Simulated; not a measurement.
**C₄H₁₀O: single points with varied inputs**

Aim: run C₄H₁₀O under a spread of inputs, and see what each costs and gives.

Program: an electronic-structure code, Gaussian basis. Level of theory: the settings change from run to run. These are calculated values, not measurements.

### 1 The molecule

The structure was relaxed beforehand with PBE0-D4 in a triple-zeta def2 set.

SMILES `CCCOC`, 15 atoms, charge 0, spin multiplicity 1.

Atoms are counted from 1 here; the program's logs count them from 0.

Bond lengths: C1–C2 1.518 Å, C1–H6 1.094 Å, C1–H7 1.092 Å, C1–H8 1.094 Å, C2–C3 1.510 Å, C2–H9 1.094 Å, C2–H10 1.094 Å, C3–O4 1.403 Å, C3–H11 1.103 Å, C3–H12 1.103 Å, O4–C5 1.398 Å, C5–H13 1.090 Å, C5–H14 1.100 Å, C5–H15 1.100 Å. Angles: C2–C1–H6 111.4°, C2–C1–H7 111.2°, C2–C1–H8 111.4°, H6–C1–H7 107.6°, H6–C1–H8 107.6°, H7–C1–H8 107.6°, C1–C2–C3 112.1°, C1–C2–H9 110.4°, C1–C2–H10 110.4°, C3–C2–H9 108.6°, C3–C2–H10 108.6°, H9–C2–H10 106.6°, C2–C3–O4 109.4°, C2–C3–H11 110.2°, C2–C3–H12 110.2°, O4–C3–H11 110.1°, O4–C3–H12 110.1°, H11–C3–H12 106.9° and more.

### 2 CCSD/def2-TZVP

Options: relativity set to none, 4 DIIS vectors.

in.yaml

```yaml
crystal:
  periodic: [false, false, false]
  atoms:
    - {symbol: C, position_ang: [-2.290242, 0.014697, 0.222947]}
    - {symbol: C, position_ang: [-1.046587, -0.118331, -0.638136]}
    - {symbol: C, position_ang: [0.221241, 0.026049, 0.169116]}
    - {symbol: O, position_ang: [1.330922, -0.105312, -0.679933]}
    - {symbol: C, position_ang: [2.544619, 0.017885, 0.003782]}
    - {symbol: H, position_ang: [-2.317498, -0.750011, 1.004260]}
    - {symbol: H, position_ang: [-3.197347, -0.092256, -0.374784]}
    - {symbol: H, position_ang: [-2.331844, 0.990672, 0.714588]}
    - {symbol: H, position_ang: [-1.031707, -1.090877, -1.139240]}
    - {symbol: H, position_ang: [-1.045665, 0.640070, -1.426807]}
    - {symbol: H, position_ang: [0.243090, 1.007396, 0.672012]}
    - {symbol: H, position_ang: [0.257745, -0.740184, 0.961565]}
    - {symbol: H, position_ang: [3.348552, -0.095657, -0.724063]}
    - {symbol: H, position_ang: [2.639032, 1.001171, 0.486832]}
    - {symbol: H, position_ang: [2.653789, -0.756011, 0.777261]}
basis:
  gaussian: {orbitals: def2-TZVP}
hamiltonian: {xc: {name: HF}, pseudopotentials: {relativity: none}}
correlation: {method: ccsd, diis_vectors: 4}
```

Started as:

```sh
dft run in.yaml --threads 4 --pin off --events-out ev --progress --plain --max-ram 10444MiB
```

Standard output:

```text
Functional definition: HF
  name "HF"
  cite "Fock, Z. Phys. 61, 126 (1930) doi:10.1007/BF01340294"
  parent pbe
  exchange = exact_x
  correlation = 0
1501 factors; integrals over basis functions are off by at most 1.1e-3 eV
mean field evaluation 1: about -6315.4608 eV, gradient 3.7e1 eV
mean field evaluation 2: about -6315.7042 eV, gradient 3.7e1 eV
mean field evaluation 4: about -6319.2850 eV, gradient 4.8e0 eV
mean field evaluation 8: about -6319.3445 eV, gradient 2.5e-1 eV
mean field evaluation 16: about -6315.4579 eV, gradient 3.7e1 eV
mean field -6319.34469547 eV, -232.2316341527 hartree, gradient 2.5e-6 eV, S^2 0.000000; 0 other end points of the search recorded, 0 dependent functions left out
5 core orbitals not correlated: weight in the atoms' cores, before any rotation towards them, 1.000 or more for the frozen orbitals, at most 0.000 for the correlated occupied ones
reference -6319.34469547 eV, -232.2316341527 hartree; 16, 16 occupied and 194, 194 virtual orbitals, 1501 factors
second order -24.91362974 eV of doubles, -0.00000000 eV of singles
cycle   1  -25.69557996 eV  change   -7.8e-1 eV  update   9.8e-2
cycle   2  -26.30998952 eV  change   -6.1e-1 eV  update   2.7e-2
cycle   3  -26.42022453 eV  change   -1.1e-1 eV  update   1.2e-2
cycle   4  -26.41725245 eV  change    3.0e-3 eV  update   2.7e-3
cycle   5  -26.41774706 eV  change   -4.9e-4 eV  update   1.0e-3
cycle   6  -26.41795603 eV  change   -2.1e-4 eV  update   2.7e-4
cycle   7  -26.41772941 eV  change    2.3e-4 eV  update   1.0e-4
cycle   8  -26.41785626 eV  change   -1.3e-4 eV  update   4.2e-5
cycle   9  -26.41786954 eV  change   -1.3e-5 eV  update   1.4e-5
cycle  10  -26.41788421 eV  change   -1.5e-5 eV  update   5.7e-6
Total energy: -6345.76257967 eV, -233.2024734907 hartree
```


T1 0.010.

### 3 PBE0/def2-TZVPD

Options: unrestricted orbitals, atoms shaken by 0.15 Å, a grid of angular degree 23, finite nuclei, D3(BJ) with three-body dispersion.

in.yaml

```yaml
crystal:
  periodic: [false, false, false]
  atoms:
    - {symbol: C, position_ang: [-2.171274, 0.376873, 0.713600]}
    - {symbol: C, position_ang: [-1.115541, -0.091905, -0.714222]}
    - {symbol: C, position_ang: [0.249903, 0.096843, 0.350497]}
    - {symbol: O, position_ang: [1.235860, -0.020281, -0.751993]}
    - {symbol: C, position_ang: [2.601630, -0.138382, 0.350867]}
    - {symbol: H, position_ang: [-2.096030, -0.664832, 1.199830]}
    - {symbol: H, position_ang: [-3.177662, -0.134875, -0.504117]}
    - {symbol: H, position_ang: [-2.381212, 1.017654, 0.459077]}
    - {symbol: H, position_ang: [-1.097405, -1.226116, -0.990610]}
    - {symbol: H, position_ang: [-1.264622, 0.550875, -1.558755]}
    - {symbol: H, position_ang: [0.228873, 1.187763, 0.819194]}
    - {symbol: H, position_ang: [0.148361, -0.581271, 0.821340]}
    - {symbol: H, position_ang: [3.396778, -0.251601, -0.545674]}
    - {symbol: H, position_ang: [2.460901, 0.852004, 0.539037]}
    - {symbol: H, position_ang: [2.665604, -0.627552, 0.725548]}
basis:
  gaussian: {orbitals: def2-TZVPD, final_grid: {core_spheres: 8, valence_spheres: 7, degree: 23}, nuclear_model: gaussian}
magnetization: {spin_polarized: true, initial_magnetization: 0}
hamiltonian: {xc: {name: PBE0}, dispersion: d3bjatm}
output: {forces: true}
```

Launched as before.

Standard output (excerpt; [...] marks lines left out):

```text
Functional definition: PBE0
  name "PBE0"
  cite "Adamo & Barone, J. Chem. Phys. 110, 6158 (1999) doi:10.1063/1.478522"
  cite "Perdew, Burke & Ernzerhof, Phys. Rev. Lett. 77, 3865 (1996) doi:10.1103/PhysRevLett.77.3865"
  parent pbe
[...]
1390 factors; their error is unknown
[...]
mean field -6326.08269286 eV, -232.4792509899 hartree, gradient 3.1e-5 eV, S^2 0.000000; 1 other end points of the search recorded, 0 dependent functions left out
[...]
reference -6326.08273939 eV, -232.4792526996 hartree; 21, 21 occupied and 257, 257 virtual orbitals, 1390 factors
Total energy: -6326.31725779 eV, -232.4878710920 hartree
Atom 0 at    -2.171274     0.376873     0.713600 Å, force    10.387302   -43.543871     5.735254 eV/Å
Atom 1 at    -1.115541    -0.091905    -0.714222 Å, force     1.501958    -0.788075     6.118148 eV/Å
[...]
Atom 5 at    -2.096030    -0.664832     1.199830 Å, force    -0.774323     3.114657     0.343109 eV/Å
Atom 6 at    -3.177662    -0.134875    -0.504117 Å, force     1.311276     0.858054     3.272042 eV/Å
Atom 7 at    -2.381212     1.017654     0.459077 Å, force   -12.123830    38.251150   -11.974492 eV/Å
Atom 8 at    -1.097405    -1.226116    -0.990610 Å, force    -0.413998     2.189495     0.578952 eV/Å
Atom 9 at    -1.264622     0.550875    -1.558755 Å, force     0.353738     0.520811    -0.171906 eV/Å
Atom 10 at     0.228873     1.187763     0.819194 Å, force     0.130635    -2.478763    -0.730538 eV/Å
Atom 11 at     0.148361    -0.581271     0.821340 Å, force    -1.556132   -15.557676    11.514247 eV/Å
Atom 12 at     3.396778    -0.251601    -0.545674 Å, force    -1.424582     0.493645     2.451693 eV/Å
Atom 13 at     2.460901     0.852004     0.539037 Å, force     0.523198     2.109613     1.620272 eV/Å
Atom 14 at     2.665604    -0.627552     0.725548 Å, force     6.285446   -61.962542    48.068601 eV/Å
Dipole moment:     0.216618    -0.058564     0.335650 e Å
```


Largest force 82.169 eV/Å, dipole 1.94 D, ⟨S²⟩ 0.000.

### 4 B3LYP/ANO-RCC-VTZP

Set apart from the defaults: atoms shaken by 0.08 Å, relativity set to scalar.

in.yaml

```yaml
crystal:
  periodic: [false, false, false]
  atoms:
    - {symbol: C, position_ang: [-2.296962, -0.022047, 0.248909]}
    - {symbol: C, position_ang: [-0.987268, -0.133277, -0.651994]}
    - {symbol: C, position_ang: [0.293837, 0.010470, 0.095089]}
    - {symbol: O, position_ang: [1.395790, -0.159344, -0.602431]}
    - {symbol: C, position_ang: [2.560143, -0.018387, -0.003558]}
    - {symbol: H, position_ang: [-2.454905, -0.795081, 0.992062]}
    - {symbol: H, position_ang: [-3.110503, -0.083322, -0.415430]}
    - {symbol: H, position_ang: [-2.451757, 0.894169, 0.628117]}
    - {symbol: H, position_ang: [-1.020843, -1.115361, -1.264023]}
    - {symbol: H, position_ang: [-1.068956, 0.661254, -1.491219]}
    - {symbol: H, position_ang: [0.190537, 1.015030, 0.676126]}
    - {symbol: H, position_ang: [0.169487, -0.694479, 1.000253]}
    - {symbol: H, position_ang: [3.251473, -0.051134, -0.721570]}
    - {symbol: H, position_ang: [2.645224, 1.222467, 0.452037]}
    - {symbol: H, position_ang: [2.637422, -0.624233, 0.650606]}
basis:
  gaussian: {orbitals: ANO-RCC-VTZP}
hamiltonian: {xc: {name: B3LYP}, pseudopotentials: {relativity: scalar}}
output: {forces: true}
```

Same command.

Standard output (excerpt; [...] marks lines left out):

```text
Functional definition: B3LYP
  name "B3LYP"
  cite "Stephens, Devlin, Chabalowski & Frisch, J. Phys. Chem. 98, 11623 (1994) doi:10.1021/j100096a001"
  cite "Becke, Phys. Rev. A 38, 3098 (1988) doi:10.1103/PhysRevA.38.3098"
  cite "Lee, Yang & Parr, Phys. Rev. B 37, 785 (1988) doi:10.1103/PhysRevB.37.785"
  cite "Vosko, Wilk & Nusair, Can. J. Phys. 58, 1200 (1980) doi:10.1139/p80-159"
[...]
1654 factors; their error is unknown
[...]
mean field -6361.57495358 eV, -233.7835675136 hartree, gradient 2.7e-5 eV, S^2 0.000000; 0 other end points of the search recorded, 0 dependent functions left out
[...]
reference -6361.57532397 eV, -233.7835811253 hartree; 21, 21 occupied and 269, 269 virtual orbitals, 1654 factors
Total energy: -6361.57532397 eV, -233.7835811253 hartree
Relativity: scalar
Atom 0 at    -2.296962    -0.022047     0.248909 Å, force     1.767628    -2.710587    -2.107211 eV/Å
[...]
Atom 5 at    -2.454905    -0.795081     0.992062 Å, force     0.433415    -0.113537     0.171016 eV/Å
Atom 6 at    -3.110503    -0.083322    -0.415430 Å, force    -1.126350    -0.530303    -1.048500 eV/Å
Atom 7 at    -2.451757     0.894169     0.628117 Å, force     0.137106     3.313064     1.856190 eV/Å
Atom 8 at    -1.020843    -1.115361    -1.264023 Å, force     0.113880     1.267255     1.170679 eV/Å
Atom 9 at    -1.068956     0.661254    -1.491219 Å, force     0.162760    -0.983473     1.356795 eV/Å
Atom 10 at     0.190537     1.015030     0.676126 Å, force     0.785301    -0.824051    -1.066129 eV/Å
Atom 11 at     0.169487    -0.694479     1.000253 Å, force     0.666480     0.286489    -0.971892 eV/Å
Atom 12 at     3.251473    -0.051134    -0.721570 Å, force     3.060799    -0.345652    -2.448976 eV/Å
Atom 13 at     2.645224     1.222467     0.452037 Å, force    -0.019635    -3.295401    -0.732766 eV/Å
Atom 14 at     2.637422    -0.624233     0.650606 Å, force     1.714460    -7.468473     8.911217 eV/Å
Dipole moment:    -0.021910    -0.030856     0.117499 e Å
```


Largest force 12.078 eV/Å, dipole 0.59 D.

### 5 MP2/6-31G

Set apart from the defaults: a grid of angular degree 11, relativity set to scalar, high accuracy, the search for lower states set to off.

in.yaml

```yaml
crystal:
  periodic: [false, false, false]
  atoms:
    - {symbol: C, position_ang: [-2.290242, 0.014697, 0.222947]}
    - {symbol: C, position_ang: [-1.046587, -0.118331, -0.638136]}
    - {symbol: C, position_ang: [0.221241, 0.026049, 0.169116]}
    - {symbol: O, position_ang: [1.330922, -0.105312, -0.679933]}
    - {symbol: C, position_ang: [2.544619, 0.017885, 0.003782]}
    - {symbol: H, position_ang: [-2.317498, -0.750011, 1.004260]}
    - {symbol: H, position_ang: [-3.197347, -0.092256, -0.374784]}
    - {symbol: H, position_ang: [-2.331844, 0.990672, 0.714588]}
    - {symbol: H, position_ang: [-1.031707, -1.090877, -1.139240]}
    - {symbol: H, position_ang: [-1.045665, 0.640070, -1.426807]}
    - {symbol: H, position_ang: [0.243090, 1.007396, 0.672012]}
    - {symbol: H, position_ang: [0.257745, -0.740184, 0.961565]}
    - {symbol: H, position_ang: [3.348552, -0.095657, -0.724063]}
    - {symbol: H, position_ang: [2.639032, 1.001171, 0.486832]}
    - {symbol: H, position_ang: [2.653789, -0.756011, 0.777261]}
basis:
  gaussian: {orbitals: 6-31G, final_grid: {core_spheres: 5, valence_spheres: 4, degree: 11}}
hamiltonian: {xc: {name: HF}, pseudopotentials: {relativity: scalar}}
correlation: {method: mp2}
accuracy: high
scf: {lower_state_search: off}
output: {forces: true}
```

The command is unchanged.

Standard output (excerpt; [...] marks lines left out):

```text
Functional definition: HF
  name "HF"
  cite "Fock, Z. Phys. 61, 126 (1930) doi:10.1007/BF01340294"
  parent pbe
[...]
1783 factors; integrals over basis functions are off by at most 3.7e-9 eV
[...]
mean field -6316.87202113 eV, -232.1407650467 hartree, gradient 2.0e-8 eV, S^2 0.000000; 0 other end points of the search recorded, 0 dependent functions left out
5 core orbitals not correlated: weight in the atoms' cores, before any rotation towards them, 1.000 or more for the frozen orbitals, at most 0.000 for the correlated occupied ones
reference -6316.87202113 eV, -232.1407650467 hartree; 16, 16 occupied and 44, 44 virtual orbitals, 1783 factors
second order -13.20045430 eV of doubles, -0.00000000 eV of singles
[...]
Total energy: -6330.07247543 eV, -232.6258727947 hartree
Relativity: scalar
[...]
Atom 6 at    -3.197347    -0.092256    -0.374784 Å, force    -0.199835    -0.022920    -0.128082 eV/Å
Atom 7 at    -2.331844     0.990672     0.714588 Å, force     0.000947     0.213739     0.093852 eV/Å
Atom 8 at    -1.031707    -1.090877    -1.139240 Å, force     0.021467    -0.184736    -0.094399 eV/Å
Atom 9 at    -1.045665     0.640070    -1.426807 Å, force     0.018705     0.144622    -0.149024 eV/Å
Atom 10 at     0.243090     1.007396     0.672012 Å, force    -0.028168     0.177080     0.129932 eV/Å
Atom 11 at     0.257745    -0.740184     0.961565 Å, force    -0.025716    -0.126085     0.180234 eV/Å
Atom 12 at     3.348552    -0.095657    -0.724063 Å, force     0.075662    -0.016648    -0.104242 eV/Å
Atom 13 at     2.639032     1.001171     0.486832 Å, force     0.043731     0.150837     0.104624 eV/Å
Atom 14 at     2.653789    -0.756011     0.777261 Å, force     0.045894    -0.108334     0.147510 eV/Å
Dipole moment:     0.013931     0.049613     0.299053 e Å
Checks for a lower state left out: starts, cluster_reference, orbital_swaps, neighbouring_geometries, increment
```


Largest force 2.035 eV/Å, dipole 1.46 D.

(Part 1 of 2 ends here.)

Cost: 9 timed runs behind this (inputs of 15 atoms) took 0.75 to 75 s of wall time each (median 13 s), on 4 threads of Arm Neoverse V1. The hosts were shared with other jobs. The program was a development build.
